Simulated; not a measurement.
# CN (quartet): one geometry, many settings at distance N1–C2 = 4.633 Å

What do other methods and options give for CN (quartet) at this geometry, and how long do they take?

Method: the settings change from run to run; program: unnamed code, Gaussian basis.

18 further runs of the same task are left out: 1 for a mislabelled method, 15 that didn't finish, 2 set aside as unsound or not needed.

### Step 1. The system

The geometry derives from a PBE0/def2-TZVP stationary point (not a proven minimum). One bond is set to the value named and the two fragments are kept rigid.

2 atoms, charge 0, spin multiplicity 4.

Atoms are counted from 1 here; the program's logs count them from 0.

No contacts short enough for the rule that draws bonds.

### Step 2. BCCD/cc-pVDZ

in.yaml reads:

```yaml
crystal:
  periodic: [false, false, false]
  atoms:
    - {symbol: N, position_ang: [0.000000, 0.000000, 0.000000]}
    - {symbol: C, position_ang: [0.000000, 0.000000, 4.633000]}
basis:
  gaussian: {orbitals: cc-pVDZ}
magnetization: {spin_polarized: false, initial_magnetization: 3}
hamiltonian: {xc: {name: PBE0}}
correlation: {method: bccd, electrons: valence}
output: {forces: true}
```

The run is started by

```
dft run in.yaml --threads 1 --pin off --events-out ev --progress --plain --max-ram 2393MiB
```

Standard output, shortened:

```text
Functional definition: PBE0
  name "PBE0"
  cite "Adamo & Barone, J. Chem. Phys. 110, 6158 (1999) doi:10.1063/1.478522"
  cite "Perdew, Burke & Ernzerhof, Phys. Rev. Lett. 77, 3865 (1996) doi:10.1103/PhysRevLett.77.3865"
  parent pbe
[...]
269 factors; integrals over basis functions are off by at most 1.9e-4 eV
[...]
mean field -2508.92500726 eV, -92.2012934062 hartree, gradient 7.9e-7 eV, S^2 3.750000; 6 other end points of the search recorded, 0 dependent functions left out
[...]
unrestricted determinant -2504.90651665 eV, -92.0536166003 hartree, S^2 4.7659
2 core orbitals not correlated: weight in the atoms' cores, before any rotation towards them, 1.000 or more for the frozen orbitals, at most 0.000 for the correlated occupied ones
reference -2497.43266438 eV, -91.7789575953 hartree; 6, 3 occupied and 20, 23 virtual orbitals, 269 factors
second order -11.22090809 eV of doubles, -0.41607111 eV of singles
cycle   1  -6.75763722 eV  change    -2.1e0 eV  update   1.5e-1
[...]
cycle  51  -12.02060098 eV  change    8.1e-8 eV  update   7.7e-9
WARN: these amplitudes may be one of several solutions (largest doubles amplitude 0.41, level shift 16.01 eV)
[...]
Total energy: -2509.45326536 eV, -92.2207065333 hartree
Atom 0 at     0.000000     0.000000     0.000000 Å, force     0.000000    -0.000000     0.003754 eV/Å
Atom 1 at     0.000000     0.000000     4.633000 Å, force     0.000000    -0.000000    -0.003754 eV/Å
Dipole moment:    -0.000000     0.000000     0.001071 e Å
```

Run time: 5 s. Hardware: 1 thread of Intel Xeon Platinum 8375C at 2.90GHz, shared host.

From the report: correlation -12.0206 eV; largest double amplitude 0.41. The report flags that the cluster equations may have other roots.

### Step 3. CASCI(5,6)/6-31G*

in.yaml reads:

```yaml
crystal:
  periodic: [false, false, false]
  atoms:
    - {symbol: N, position_ang: [0.000000, 0.000000, 0.000000]}
    - {symbol: C, position_ang: [0.000000, 0.000000, 4.633000]}
basis:
  gaussian: {orbitals: "6-31G*"}
magnetization: {spin_polarized: false, initial_magnetization: 3}
correlation: {active_space: {window: {electrons: 5, orbitals: 6}, fixed_orbitals: true}}
scf: {lower_state_search: full}
output: {forces: true}
```

The command is unchanged.

Standard output, shortened:

```text
Functional definition: HF
  name "HF"
  cite "Fock, Z. Phys. 61, 126 (1930) doi:10.1007/BF01340294"
  parent pbe
[...]
277 factors; integrals over basis functions are off by at most 2.7e-4 eV
[...]
mean field -2502.65587839 eV, -91.9709071697 hartree, gradient 8.8e-7 eV, S^2 3.750000; 21 other end points of the search recorded, 0 dependent functions left out
reference -2502.65587839 eV, -91.9709071697 hartree; 8, 5 occupied and 22, 25 virtual orbitals, 277 factors
state -2504.40614890 eV, -92.0352284245 hartree
[...]
Total energy: -2504.40614890 eV, -92.0352284245 hartree
Atom 0 at     0.000000     0.000000     0.000000 Å, force     0.000000    -0.000000     0.002220 eV/Å
Atom 1 at     0.000000     0.000000     4.633000 Å, force     0.000000     0.000000    -0.002220 eV/Å
Dipole moment:     0.000000    -0.000000     0.001242 e Å
```

Run time: 1.3 s. Hardware: 1 thread of Intel Xeon Platinum 8375C at 2.90GHz, shared host.

From the report: 22 determinants; active occupations 1.01, 1.00, 1.00, 1.00, 0.99, 0.00.

### Step 4. CASCI(7,6)/cc-pVDZ

in.yaml reads:

```yaml
crystal:
  periodic: [false, false, false]
  atoms:
    - {symbol: N, position_ang: [0.000000, 0.000000, 0.000000]}
    - {symbol: C, position_ang: [0.000000, 0.000000, 4.633000]}
basis:
  gaussian: {orbitals: cc-pVDZ}
magnetization: {spin_polarized: false, initial_magnetization: 3}
correlation: {active_space: {window: {electrons: 7, orbitals: 6}, fixed_orbitals: true}}
output: {forces: true}
```

Same command.

Standard output, shortened:

```text
Functional definition: HF
  name "HF"
  cite "Fock, Z. Phys. 61, 126 (1930) doi:10.1007/BF01340294"
  parent pbe
[...]
269 factors; integrals over basis functions are off by at most 1.9e-4 eV
[...]
mean field -2503.02393844 eV, -91.9844331269 hartree, gradient 4.9e-6 eV, S^2 3.750000; 14 other end points of the search recorded, 0 dependent functions left out
reference -2503.02393844 eV, -91.9844331269 hartree; 8, 5 occupied and 20, 23 virtual orbitals, 269 factors
state -2504.63066411 eV, -92.0434792064 hartree
[...]
WARN: the results are in doubt because the space or a class takes a part of the degenerate orbitals at 1.4312 eV
Total energy: -2504.63066411 eV, -92.0434792064 hartree
Atom 0 at     0.000000     0.000000     0.000000 Å, force    -0.000000    -0.000000     0.002114 eV/Å
Atom 1 at     0.000000     0.000000     4.633000 Å, force    -0.000000    -0.000000    -0.002114 eV/Å
Dipole moment:    -0.000000    -0.000000     0.001274 e Å
In doubt: the space or a class takes a part of the degenerate orbitals at 1.4312 eV
```

Run time: 0.85 s. Hardware: 1 thread of Intel Xeon Platinum 8375C at 2.90GHz, shared host.

From the report: 27 determinants; active occupations 2.00, 1.01, 1.00, 1.00, 1.00, 0.99. The program marks this result as in doubt; its last lines say why.

### Step 5. MRCISD+Q(relaxed)(7,5)/cc-pVDZ

in.yaml reads:

```yaml
crystal:
  periodic: [false, false, false]
  atoms:
    - {symbol: N, position_ang: [0.000000, 0.000000, 0.000000]}
    - {symbol: C, position_ang: [0.000000, 0.000000, 4.633000]}
basis:
  gaussian: {orbitals: cc-pVDZ, point_charges: [{charge: -1.00, position_ang: [4.464, -0.598, -0.071]}]}
magnetization: {spin_polarized: false, initial_magnetization: 3}
correlation: {method: fic_mrcisd_q_relaxed, electrons: valence, active_space: {window: {electrons: 7, orbitals: 5}, states: [{multiplicity: 4, weights: [0.5, 1, 0.5, 0.5]}]}}
accuracy: high
```

Launched as before.

Standard output:

```text
Functional definition: HF
  name "HF"
  cite "Fock, Z. Phys. 61, 126 (1930) doi:10.1007/BF01340294"
  parent pbe
  exchange = exact_x
  correlation = 0
462 factors; integrals over basis functions are off by at most 1.7e-9 eV
mean field evaluation 1: about -2491.1268 eV, gradient 2.3e1 eV
mean field evaluation 2: about -2491.1268 eV, gradient 2.3e1 eV
mean field evaluation 4: about -2451.8124 eV, gradient 5.7e1 eV
mean field evaluation 8: about -2497.5328 eV, gradient 8.6e-1 eV
mean field evaluation 16: about -2497.6082 eV, gradient 1.8e-1 eV
mean field evaluation 32: about -2497.6068 eV, gradient 1.0e-1 eV
mean field evaluation 64: about -2497.4876 eV, gradient 2.8e0 eV
mean field evaluation 96: about -2497.2596 eV, gradient 4.5e-1 eV
mean field evaluation 128: about -2503.0597 eV, gradient 1.4e-1 eV
mean field evaluation 160: about -2503.0606 eV, gradient 4.3e-4 eV
mean field evaluation 192: about -2501.4858 eV, gradient 4.7e-1 eV
mean field evaluation 224: about -2503.0606 eV, gradient 3.7e-3 eV
mean field evaluation 256: about -2503.0611 eV, gradient 5.3e-2 eV
mean field evaluation 288: about -2503.0618 eV, gradient 1.6e-3 eV
mean field evaluation 320: about -2503.0606 eV, gradient 1.3e-2 eV
mean field evaluation 352: about -2501.6349 eV, gradient 1.2e-1 eV
mean field -2503.06177883 eV, -91.9858237358 hartree, gradient 2.9e-8 eV, S^2 3.750000; 23 other end points of the search recorded, 0 dependent functions left out
[... 1 line left out ...]
state -2501.63776165 eV, -91.9334920697 hartree
state -2501.63174928 eV, -91.9332711191 hartree
state -2492.85240967 eV, -91.6106363393 hartree
state -2492.84214622 eV, -91.6102591646 hartree
contracted CI cycle   1: correlation 0.00000000 eV, 0.0000000000 hartree, residual 1.82e1 eV
contracted CI cycle   2: correlation -4.59157145 eV, -0.1687371384 hartree, residual 3.06e0 eV
contracted CI cycle   3: correlation -4.78603288 eV, -0.1758834641 hartree, residual 1.01e0 eV
contracted CI cycle   4: correlation -4.81705827 eV, -0.1770236263 hartree, residual 6.02e-1 eV
contracted CI cycle   5: correlation -4.83522801 eV, -0.1776913519 hartree, residual 6.22e-1 eV
contracted CI cycle   6: correlation -4.84715939 eV, -0.1781298220 hartree, residual 4.79e-1 eV
contracted CI cycle   7: correlation -4.85302836 eV, -0.1783455026 hartree, residual 2.21e-1 eV
contracted CI cycle   8: correlation -4.85393867 eV, -0.1783789559 hartree, residual 5.13e-2 eV
contracted CI cycle   9: correlation -4.85397792 eV, -0.1783803984 hartree, residual 1.40e-2 eV
contracted CI cycle  10: correlation -4.85398098 eV, -0.1783805107 hartree, residual 3.01e-3 eV
contracted CI cycle  11: correlation -4.85398111 eV, -0.1783805158 hartree, residual 7.94e-4 eV
contracted CI cycle  12: correlation -4.85398113 eV, -0.1783805164 hartree, residual 5.47e-4 eV
contracted CI cycle  13: correlation -4.85398114 eV, -0.1783805167 hartree, residual 4.80e-4 eV
contracted CI cycle  14: correlation -4.85398115 eV, -0.1783805170 hartree, residual 2.49e-4 eV
contracted CI cycle  15: correlation -4.85398115 eV, -0.1783805170 hartree, residual 1.25e-4 eV
contracted CI cycle  16: correlation -4.85398115 eV, -0.1783805170 hartree, residual 1.11e-4 eV
contracted CI cycle  17: correlation -4.85398115 eV, -0.1783805170 hartree, residual 8.91e-5 eV
contracted CI cycle  18: correlation -4.85398115 eV, -0.1783805170 hartree, residual 4.86e-5 eV
contracted CI cycle  19: correlation -4.85398115 eV, -0.1783805170 hartree, residual 2.41e-5 eV
contracted CI cycle  20: correlation -4.85398115 eV, -0.1783805170 hartree, residual 1.70e-5 eV
contracted CI cycle  21: correlation -4.85398115 eV, -0.1783805170 hartree, residual 1.56e-5 eV
contracted CI cycle  22: correlation -4.85398115 eV, -0.1783805170 hartree, residual 1.20e-5 eV
contracted CI cycle  23: correlation -4.85398115 eV, -0.1783805170 hartree, residual 7.84e-6 eV
contracted CI cycle  24: correlation -4.85398115 eV, -0.1783805170 hartree, residual 5.66e-6 eV
[... 283 lines left out ...]
contracted CI cycle  54: correlation -4.75758994 eV, -0.1748382054 hartree, residual 4.92e-5 eV
contracted CI cycle  55: correlation -4.75758994 eV, -0.1748382054 hartree, residual 6.46e-5 eV
contracted CI cycle  56: correlation -4.75758994 eV, -0.1748382054 hartree, residual 2.91e-4 eV
contracted CI cycle  57: correlation -4.75758994 eV, -0.1748382054 hartree, residual 1.19e-4 eV
contracted CI cycle  58: correlation -4.75758994 eV, -0.1748382054 hartree, residual 7.44e-5 eV
contracted CI cycle  59: correlation -4.75758993 eV, -0.1748382050 hartree, residual 4.65e-3 eV
contracted CI cycle  60: correlation -4.75758994 eV, -0.1748382054 hartree, residual 6.68e-5 eV
contracted CI cycle  61: correlation -4.75758994 eV, -0.1748382054 hartree, residual 2.12e-4 eV
contracted CI cycle  62: correlation -4.75758994 eV, -0.1748382054 hartree, residual 1.70e-4 eV
contracted CI cycle  63: correlation -4.75758994 eV, -0.1748382054 hartree, residual 1.89e-4 eV
contracted CI cycle  64: correlation -4.75758994 eV, -0.1748382054 hartree, residual 2.54e-5 eV
contracted CI cycle  65: correlation -4.75758994 eV, -0.1748382054 hartree, residual 2.78e-5 eV
contracted CI cycle  66: correlation -4.75758994 eV, -0.1748382054 hartree, residual 2.90e-4 eV
contracted CI cycle  67: correlation -4.75758994 eV, -0.1748382054 hartree, residual 2.48e-5 eV
contracted CI cycle  68: correlation -4.75758994 eV, -0.1748382054 hartree, residual 1.19e-5 eV
contracted CI cycle  69: correlation -4.75758994 eV, -0.1748382054 hartree, residual 9.01e-6 eV
contracted CI cycle  70: correlation -4.75758994 eV, -0.1748382054 hartree, residual 8.01e-6 eV
contracted CI cycle  71: correlation -4.75758994 eV, -0.1748382054 hartree, residual 2.48e-4 eV
contracted CI cycle  72: correlation -4.75758994 eV, -0.1748382054 hartree, residual 5.64e-6 eV
contracted CI cycle  73: correlation -4.75758994 eV, -0.1748382054 hartree, residual 2.43e-5 eV
contracted CI cycle  74: correlation -4.75758994 eV, -0.1748382054 hartree, residual 1.81e-5 eV
contracted CI cycle  75: correlation -4.75758994 eV, -0.1748382054 hartree, residual 1.70e-5 eV
contracted CI cycle  76: correlation -4.75758994 eV, -0.1748382054 hartree, residual 2.29e-6 eV
contracted CI cycle  77: correlation -4.75758994 eV, -0.1748382054 hartree, residual 2.17e-6 eV
contracted CI cycle  78: correlation -4.75758994 eV, -0.1748382054 hartree, residual 9.25e-6 eV
contracted CI cycle  79: correlation -4.75758994 eV, -0.1748382054 hartree, residual 1.74e-6 eV
contracted CI cycle  80: correlation -4.75758994 eV, -0.1748382054 hartree, residual 1.36e-6 eV
contracted CI cycle  81: correlation -4.75758994 eV, -0.1748382054 hartree, residual 2.13e-6 eV
contracted CI cycle  82: correlation -4.75758994 eV, -0.1748382054 hartree, residual 2.40e-6 eV
contracted CI cycle  83: correlation -4.75758994 eV, -0.1748382054 hartree, residual 1.48e-6 eV
contracted CI cycle  84: correlation -4.75758994 eV, -0.1748382054 hartree, residual 1.22e-5 eV
contracted CI cycle  85: correlation -4.75758994 eV, -0.1748382054 hartree, residual 1.32e-6 eV
contracted CI cycle  86: correlation -4.75758994 eV, -0.1748382054 hartree, residual 8.84e-7 eV
contracted CI cycle  87: correlation -4.75758994 eV, -0.1748382054 hartree, residual 1.75e-6 eV
contracted CI cycle  88: correlation -4.75758994 eV, -0.1748382054 hartree, residual 1.13e-6 eV
contracted CI cycle  89: correlation -4.75758994 eV, -0.1748382054 hartree, residual 1.89e-6 eV
contracted CI cycle  90: correlation -4.75758994 eV, -0.1748382054 hartree, residual 7.36e-7 eV
contracted CI cycle  91: correlation -4.75758994 eV, -0.1748382054 hartree, residual 7.03e-7 eV
contracted CI cycle  92: correlation -4.75758994 eV, -0.1748382054 hartree, residual 1.01e-4 eV
contracted CI cycle  93: correlation -4.75758994 eV, -0.1748382054 hartree, residual 6.19e-7 eV
contracted CI cycle  94: correlation -4.75758994 eV, -0.1748382054 hartree, residual 5.40e-7 eV
contracted CI cycle  95: correlation -4.75758994 eV, -0.1748382054 hartree, residual 1.69e-6 eV
contracted CI cycle  96: correlation -4.75758994 eV, -0.1748382054 hartree, residual 4.44e-7 eV
contracted CI cycle  97: correlation -4.75758994 eV, -0.1748382054 hartree, residual 4.31e-7 eV
contracted CI cycle  98: correlation -4.75758994 eV, -0.1748382054 hartree, residual 4.88e-7 eV
contracted CI cycle  99: correlation -4.75758994 eV, -0.1748382054 hartree, residual 2.56e-6 eV
contracted CI cycle 100: correlation -4.75758994 eV, -0.1748382054 hartree, residual 7.22e-7 eV
state -2492.84214622 eV, -91.6102591646 hartree; corrected -2498.30046573 eV, -91.8108487065 hartree
an earlier search ended where averaged states of different weights were degenerate, so these states were given the mean of their weights and the orbitals were optimised with it; in the result, neighbours among these states lie up to 6.0e-3 eV apart
Total energy: -2503.53232060 eV, -92.0031158270 hartree
```

Wall time 12 s (1 thread of Intel Xeon Platinum 8375C at 2.90GHz, shared host).

From the report: 10 determinants; active occupations (of the averaged states) 1.60, 1.50, 1.50, 1.40, 1.00.

(Continued in part 2 of 2.)
